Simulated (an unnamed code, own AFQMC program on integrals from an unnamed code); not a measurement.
# CH₃Si (doublet): quantum Monte Carlo beside coupled cluster, cc-pVDZ, part 2 of 3

unnamed code, Gaussian basis, and an in-house AFQMC program on its integrals; all values are calculated; cc-pVDZ, frozen cores. The steps go on from the part before.

## Step 11: Phaseless AFQMC, single-determinant trial on ROHF

It reads the integrals that the CCSD(T) run on this determinant wrote.

Command:

```bash
$ afqmc ham --method phaseless --trial hf --walkers 4000 --populations 20 --least-time 40 --time-step 0.005 --steps-per-block 20 --equilibration-blocks 112 --max-blocks 4000 --target-error 0.001 --factor-cut 1e-05 --start spin_pure --seed 6911 --taylor-order 6
```

Standard output:

```text
orbitals 41  electrons 6 5  factors 323 of 445
reference energy -328.43863296 Eh
CCSD correlation -0.25440080 Eh in 13 cycles, weight of the determinant in the CISD state 0.8605
energy of the start -328.438633 Eh
 block  time / (1/Eh)  mean weight  energy / Eh
     1     0.100  1.0009  -328.489480
     2     0.200  1.0014  -328.529482
     3     0.300  1.0015  -328.560137
     4     0.400  1.0017  -328.583451
     5     0.500  1.0013  -328.601087
     6     0.600  1.0012  -328.615459
     7     0.700  1.0010  -328.628094
     8     0.800  1.0005  -328.639477
     9     0.900  1.0011  -328.645628
    10     1.000  1.0005  -328.652366
    13     1.300  1.0001  -328.662834
    19     1.900  1.0002  -328.683458
    25     2.500  1.0001  -328.688976
    31     3.100  0.9998  -328.698234
    37     3.700  1.0000  -328.697063
    43     4.300  0.9999  -328.704970
    49     4.900  1.0003  -328.708922
    55     5.500  0.9998  -328.705728
    61     6.100  0.9998  -328.701207
    67     6.700  1.0002  -328.708154
    73     7.300  0.9998  -328.701258
    79     7.900  1.0002  -328.712178
    85     8.500  1.0001  -328.705470
    91     9.100  0.9999  -328.708953
    97     9.700  0.9999  -328.705446
   103    10.300  1.0001  -328.712347
   109    10.900  1.0000  -328.705483
   115    11.500  1.0005  -328.704241
   121    12.100  0.9999  -328.701127
   127    12.700  0.9998  -328.697286
   133    13.300  0.9998  -328.696841
   139    13.900  0.9999  -328.705138
   145    14.500  1.0003  -328.701388
   151    15.100  0.9999  -328.701098
   157    15.700  0.9998  -328.698596
   163    16.300  0.9998  -328.699587
   169    16.900  0.9998  -328.709474
   175    17.500  1.0001  -328.704966
   181    18.100  1.0000  -328.707047
   187    18.700  1.0001  -328.709075
   193    19.300  0.9999  -328.713929
   199    19.900  0.9999  -328.704851
   205    20.500  1.0001  -328.704722
   211    21.100  1.0000  -328.702092
   217    21.700  1.0000  -328.705448
   223    22.300  1.0002  -328.721047
   229    22.900  1.0000  -328.706871
   235    23.500  0.9998  -328.700758
   241    24.100  1.0000  -328.698919
   247    24.700  1.0002  -328.702497
error from the spread of 20 populations
energy -328.703220 +/- 0.000953 Eh
```

Hardware: 1 × NVIDIA H100 80GB HBM3 with 2 threads of AMD EPYC 7R13 (Zen 3), shared host.

Energy -8944.4703 ± 0.0259 eV. Caveats: constraint bias not in the error.

## Step 12: Free-projection AFQMC, CISD trial on ROHF

It reads the integrals that the CCSD(T) run on this determinant wrote.

Command:

```bash
$ afqmc ham --method free --trial cisd --walkers 4000 --time-step 0.03 --max-blocks 4000 --target-error 0.0004 --factor-cut 1e-05 --seed 5001 --times 0,0.21,0.42,0.81,1.2,1.8,2.4,3 --taylor-order 8
```

Standard output:

```text
orbitals 41  electrons 6 5  factors 323 of 445
reference energy -328.43863296 Eh
CCSD correlation -0.25440080 Eh in 13 cycles, weight of the determinant in the CISD state 0.8605
repeat  energy at the last time / Eh  error
    10  -328.704420  0.000242
    20  -328.704450  0.000164
    30  -328.704424  0.000134
time / (1/Eh)  energy / Eh  error  mean overlap
  0.00  -328.692978  0.000042  1.1617
  0.21  -328.697921  0.000045  1.1588
  0.42  -328.700337  0.000046  1.1597
  0.81  -328.702507  0.000058  1.1612
  1.20  -328.703492  0.000070  1.1611
  1.80  -328.704205  0.000086  1.1632
  2.40  -328.704401  0.000115  1.1699
  3.00  -328.704452  0.000133  1.1766
energy -328.704452 +/- 0.000133 Eh
```

Energy -8944.5038 ± 0.0036 eV. Caveats: remainder of the start not in the error.

## Step 13: CCSD(T) on UHF

in.yaml

```yaml
crystal:
  periodic: [false, false, false]
  atoms:
    - {symbol: Si, position_ang: [0.000000, -0.089015, 0.556798]}
    - {symbol: C, position_ang: [0.000000, 0.088130, -1.138555]}
    - {symbol: H, position_ang: [0.000000, 1.098328, 1.467598]}
    - {symbol: H, position_ang: [0.000000, 1.078590, -1.586971]}
    - {symbol: H, position_ang: [0.000000, -0.746740, -1.828263]}
basis:
  gaussian: {orbitals: cc-pVDZ}
magnetization: {spin_polarized: true, initial_magnetization: 1}
correlation: {method: ccsd_t, electrons: outside_noble_gas, hamiltonian_folder: ham}
```

Command:

```bash
$ dft run in.yaml --threads 1 --pin off --events-out ev --progress --plain --max-ram 16896MiB --backend cuda --devices 0, --max-vram 18GiB
```

Standard output (excerpt; [...] marks lines left out):

```text
Functional definition: HF
  name "HF"
  cite "Fock, Z. Phys. 61, 126 (1930) doi:10.1007/BF01340294"
  parent pbe
[...]
445 factors; integrals over basis functions are off by at most 1.3e-3 eV
[...]
mean field -8937.58255655 eV, -328.4501008422 hartree, gradient 1.4e-6 eV, S^2 1.191028; 10 other end points of the search recorded, 0 dependent functions left out
[...]
reference -8937.58255655 eV, -328.4501008422 hartree; 6, 5 occupied and 35, 36 virtual orbitals, 445 factors
second order -5.42761341 eV of doubles, -0.00000000 eV of singles
cycle   1  -6.59629794 eV  change   -2.3e-3 eV  update   3.4e-3
[...]
cycle  11  -6.60482682 eV  change   -8.6e-6 eV  update   2.3e-6
perturbative correction -0.24868179 eV, -0.0091388873 hartree
Total energy: -8944.43606516 eV, -328.7019626382 hartree
```

Run time: 2.9 s. Hardware: 1 × NVIDIA H100 80GB HBM3 with 1 thread of AMD EPYC 7R13 (Zen 3), shared host; peak host memory 1.6 GiB.

From the report: ⟨S²⟩ of the determinant 1.191 (pure doublet: 0.75); correlation -6.8535 eV; T1 0.067; largest double amplitude 0.16.

This run also writes the integrals to the folder ham.

## Step 14: CCSDT(Q) on UHF

Edit in.yaml of step 13 so:

```diff
@@ -11,2 +11,2 @@
 magnetization: {spin_polarized: true, initial_magnetization: 1}
-correlation: {method: ccsd_t, electrons: outside_noble_gas, hamiltonian_folder: ham}
+correlation: {method: ccsdt_q, electrons: outside_noble_gas}
```

Launched as before.

Standard output (excerpt; [...] marks lines left out):

```text
Functional definition: HF
  name "HF"
  cite "Fock, Z. Phys. 61, 126 (1930) doi:10.1007/BF01340294"
  parent pbe
[...]
890 factors; integrals over basis functions are off by at most 2.0e-7 eV
[...]
mean field -8937.58261048 eV, -328.4501028242 hartree, gradient 1.5e-6 eV, S^2 1.191029; 10 other end points of the search recorded, 0 dependent functions left out
[...]
reference -8937.58261048 eV, -328.4501028242 hartree; 6, 5 occupied and 35, 36 virtual orbitals, 890 factors
second order -5.42763020 eV of doubles, -0.00000000 eV of singles
cycle   1  -6.03100281 eV  change   -6.0e-1 eV  update   9.7e-2
[...]
cycle  23  -6.91373198 eV  change   -8.2e-7 eV  update   2.1e-7
perturbative correction -0.02244177 eV, -0.0008247199 hartree
Total energy: -8944.51878424 eV, -328.7050025081 hartree
```

Wall time 4.7 s (1 × NVIDIA H100 80GB HBM3 with 1 thread of AMD EPYC 7R13 (Zen 3), shared host); peak host memory 1.6 GiB.

From the report: ⟨S²⟩ of the determinant 1.191 (pure doublet: 0.75); correlation -6.9362 eV; T1 0.076; largest double amplitude 0.20.

## Step 15: CCSD(T) on UHF

Edit in.yaml of step 14 so:

```diff
@@ -9,4 +9,4 @@
 basis:
-  gaussian: {orbitals: cc-pVDZ}
+  gaussian: {orbitals: def2-TZVPP}
 magnetization: {spin_polarized: true, initial_magnetization: 1}
-correlation: {method: ccsdt_q, electrons: outside_noble_gas}
+correlation: {method: ccsd_t, electrons: outside_noble_gas}
```

Launched as before.

Standard output (excerpt; [...] marks lines left out):

```text
Functional definition: HF
  name "HF"
  cite "Fock, Z. Phys. 61, 126 (1930) doi:10.1007/BF01340294"
  parent pbe
[...]
661 factors; integrals over basis functions are off by at most 1.4e-3 eV
[...]
mean field -8938.22820083 eV, -328.4738278320 hartree, gradient 1.3e-6 eV, S^2 1.180760; 10 other end points of the search recorded, 0 dependent functions left out
[...]
reference -8938.22820083 eV, -328.4738278320 hartree; 6, 5 occupied and 103, 104 virtual orbitals, 661 factors
second order -6.70689287 eV of doubles, -0.00000000 eV of singles
cycle   1  -7.76992986 eV  change   -5.6e-1 eV  update   2.6e-2
[...]
cycle  12  -7.81573188 eV  change    1.6e-7 eV  update   4.0e-6
perturbative correction -0.37278485 eV, -0.0136995905 hartree
Total energy: -8946.41671756 eV, -328.7747502713 hartree
```

Run time: 8.5 s. Hardware: 1 × NVIDIA H100 80GB HBM3 with 1 thread of AMD EPYC 7R13 (Zen 3), shared host; peak host memory 1.6 GiB.

From the report: ⟨S²⟩ of the determinant 1.181 (pure doublet: 0.75); correlation -8.1885 eV; T1 0.067; largest double amplitude 0.13.

## Step 16: CCSD(T) on UHF

Edit in.yaml of step 15 so:

```diff
@@ -9,3 +9,3 @@
 basis:
-  gaussian: {orbitals: def2-TZVPP}
+  gaussian: {orbitals: "def2-QZVPP.json"}
 magnetization: {spin_polarized: true, initial_magnetization: 1}
```

The command is unchanged.

Standard output (excerpt; [...] marks lines left out):

```text
Functional definition: HF
  name "HF"
  cite "Fock, Z. Phys. 61, 126 (1930) doi:10.1007/BF01340294"
  parent pbe
[...]
1272 factors; integrals over basis functions are off by at most 8.1e-4 eV
[...]
mean field -8938.51637635 eV, -328.4844180869 hartree, gradient 1.7e-6 eV, S^2 1.180551; 10 other end points of the search recorded, 0 dependent functions left out
[...]
reference -8938.51637635 eV, -328.4844180869 hartree; 6, 5 occupied and 205, 206 virtual orbitals, 1272 factors
second order -7.16939530 eV of doubles, -0.00000000 eV of singles
cycle   1  -8.13289682 eV  change   -7.9e-1 eV  update   2.9e-2
[...]
cycle  12  -8.19137016 eV  change    1.1e-6 eV  update   6.0e-6
perturbative correction -0.40969885 eV, -0.0150561550 hartree
Total energy: -8947.11744536 eV, -328.8005015429 hartree
```

Wall time 15 s (1 × NVIDIA H100 80GB HBM3 with 1 thread of AMD EPYC 7R13 (Zen 3), shared host); peak host memory 1.6 GiB.

From the report: ⟨S²⟩ of the determinant 1.181 (pure doublet: 0.75); correlation -8.6011 eV; T1 0.068; largest double amplitude 0.11.

## Step 17: PBE (unrestricted)

Edit in.yaml of step 16 so:

```diff
@@ -9,4 +9,5 @@
 basis:
-  gaussian: {orbitals: "def2-QZVPP.json"}
+  gaussian: {orbitals: def2-TZVP}
 magnetization: {spin_polarized: true, initial_magnetization: 1}
-correlation: {method: ccsd_t, electrons: outside_noble_gas}
+hamiltonian: {xc: {name: PBE}}
+output: {orbitals: {seedname: orbitals}}
```

Command:

```bash
$ dft run in.yaml --threads 1 --pin off --events-out ev --progress --plain --max-ram 5632MiB --backend cpu
```

Standard output (excerpt; [...] marks lines left out):

```text
Functional definition: PBE
  name "PBE"
  cite "Perdew, Burke & Ernzerhof, Phys. Rev. Lett. 77, 3865 (1996) doi:10.1103/PhysRevLett.77.3865"
  parent pbe
[...]
564 factors; their error is unknown
[...]
mean field -8955.49127407 eV, -329.1082340720 hartree, gradient 7.1e-6 eV, S^2 0.764430; 3 other end points of the search recorded, 0 dependent functions left out
reference -8955.49130710 eV, -329.1082352859 hartree; 12, 11 occupied and 74, 75 virtual orbitals, 564 factors
Total energy: -8955.49130710 eV, -329.1082352859 hartree
```

Run time: 2.3 s. Hardware: 1 thread of AMD EPYC 7R13 (Zen 3), shared host; peak memory 1.6 GiB.

From the report: ⟨S²⟩ of the determinant 0.764 (pure doublet: 0.75).

## Step 18: r2SCAN (unrestricted)

Edit in.yaml of step 17 so:

```diff
@@ -11,3 +11,2 @@
 magnetization: {spin_polarized: true, initial_magnetization: 1}
-hamiltonian: {xc: {name: PBE}}
-output: {orbitals: {seedname: orbitals}}
+hamiltonian: {xc: {name: r2SCAN}}
```

The command is unchanged.

Standard output (excerpt; [...] marks lines left out):

```text
Functional definition: r2SCAN
  name "r2SCAN"
  cite "Furness, Kaplan, Ning, Perdew & Sun, J. Phys. Chem. Lett. 11, 8208 (2020) doi:10.1021/acs.jpclett.0c02405"
  cite "Furness, Kaplan, Ning, Perdew & Sun, J. Phys. Chem. Lett. 11, 9248 (2020) doi:10.1021/acs.jpclett.0c03077"
  parent r2scan
[...]
564 factors; their error is unknown
[...]
mean field -8959.67246394 eV, -329.2618899655 hartree, gradient 1.6e-5 eV, S^2 0.788630; 2 other end points of the search recorded, 0 dependent functions left out
reference -8959.67247576 eV, -329.2618904001 hartree; 12, 11 occupied and 74, 75 virtual orbitals, 564 factors
Total energy: -8959.67247576 eV, -329.2618904001 hartree
```

Run time: 3.5 s. Hardware: 1 thread of AMD EPYC 7R13 (Zen 3), shared host; peak memory 1.6 GiB.

From the report: ⟨S²⟩ of the determinant 0.789 (pure doublet: 0.75).

## Step 19: PBE0 (unrestricted)

Edit in.yaml of step 18 so:

```diff
@@ -11,2 +11,3 @@
 magnetization: {spin_polarized: true, initial_magnetization: 1}
-hamiltonian: {xc: {name: r2SCAN}}
+hamiltonian: {xc: {name: PBE0}}
+output: {orbitals: {seedname: orbitals}}
```

Same command.

Standard output (excerpt; [...] marks lines left out):

```text
Functional definition: PBE0
  name "PBE0"
  cite "Adamo & Barone, J. Chem. Phys. 110, 6158 (1999) doi:10.1063/1.478522"
  cite "Perdew, Burke & Ernzerhof, Phys. Rev. Lett. 77, 3865 (1996) doi:10.1103/PhysRevLett.77.3865"
  parent pbe
[...]
580 factors; their error is unknown
[...]
mean field -8956.31772310 eV, -329.1386055136 hartree, gradient 2.4e-5 eV, S^2 0.779266; 3 other end points of the search recorded, 0 dependent functions left out
reference -8956.31774789 eV, -329.1386064248 hartree; 12, 11 occupied and 74, 75 virtual orbitals, 580 factors
Total energy: -8956.31774789 eV, -329.1386064248 hartree
```

It took 1.9 s on 1 thread of AMD EPYC 7R13 (Zen 3), shared host; peak memory 1.6 GiB.

From the report: ⟨S²⟩ of the determinant 0.779 (pure doublet: 0.75).

## Step 20: B3LYP (unrestricted)

Edit in.yaml of step 19 so:

```diff
@@ -11,3 +11,2 @@
 magnetization: {spin_polarized: true, initial_magnetization: 1}
-hamiltonian: {xc: {name: PBE0}}
-output: {orbitals: {seedname: orbitals}}
+hamiltonian: {xc: {name: B3LYP}}
```

Same command.

Standard output (excerpt; [...] marks lines left out):

```text
Functional definition: B3LYP
  name "B3LYP"
  cite "Stephens, Devlin, Chabalowski & Frisch, J. Phys. Chem. 98, 11623 (1994) doi:10.1021/j100096a001"
  cite "Becke, Phys. Rev. A 38, 3098 (1988) doi:10.1103/PhysRevA.38.3098"
  cite "Lee, Yang & Parr, Phys. Rev. B 37, 785 (1988) doi:10.1103/PhysRevB.37.785"
  cite "Vosko, Wilk & Nusair, Can. J. Phys. 58, 1200 (1980) doi:10.1139/p80-159"
[...]
573 factors; their error is unknown
[...]
mean field -8961.74919677 eV, -329.3382084895 hartree, gradient 6.3e-5 eV, S^2 0.762604; 3 other end points of the search recorded, 0 dependent functions left out
reference -8961.74940118 eV, -329.3382160013 hartree; 12, 11 occupied and 74, 75 virtual orbitals, 573 factors
Total energy: -8961.74940118 eV, -329.3382160013 hartree
```

Run time: 1.9 s. Hardware: 1 thread of AMD EPYC 7R13 (Zen 3), shared host; peak memory 1.6 GiB.

From the report: ⟨S²⟩ of the determinant 0.763 (pure doublet: 0.75).

## Step 21: wB97M-V (unrestricted)

Edit in.yaml of step 20 so:

```diff
@@ -11,2 +11,3 @@
 magnetization: {spin_polarized: true, initial_magnetization: 1}
-hamiltonian: {xc: {name: B3LYP}}
+hamiltonian: {xc: {name: wB97M-V}}
+output: {orbitals: {seedname: orbitals}}
```

Same command.

Standard output (excerpt; [...] marks lines left out):

```text
Functional definition: wB97M-V
  name "wB97M-V"
  cite "Mardirossian & Head-Gordon, J. Chem. Phys. 144, 214110 (2016) doi:10.1063/1.4952647"
  cite "Becke, J. Chem. Phys. 107, 8554 (1997) doi:10.1063/1.475007"
  cite "Vydrov & Van Voorhis, J. Chem. Phys. 133, 244103 (2010) doi:10.1063/1.3521275"
  # Of w^i u^j: cxij and so on, Table III.
[...]
  gx(w, u) = 1 - cx + cx01*u + cx10*w
[...]
      + integral(e_c_pw_mod_opposite_spin*gos(b97_w_opposite, b97_u_opposite)) + vv10(b, c)
564 factors; their error is unknown
154 factors; integrals over basis functions are off by at most 2.3e-5 eV
[...]
mean field -8959.66300132 eV, -329.2615422209 hartree, gradient 3.3e-5 eV, S^2 0.761989; 1 other end points of the search recorded, 0 dependent functions left out
reference -8959.66303967 eV, -329.2615436303 hartree; 12, 11 occupied and 74, 75 virtual orbitals, 564 factors
Total energy: -8959.66303967 eV, -329.2615436303 hartree
```

Run time: 6 s. Hardware: 1 thread of AMD EPYC 7R13 (Zen 3), shared host; peak memory 1.6 GiB.

From the report: ⟨S²⟩ of the determinant 0.762 (pure doublet: 0.75).

[end of part 2 of 3]
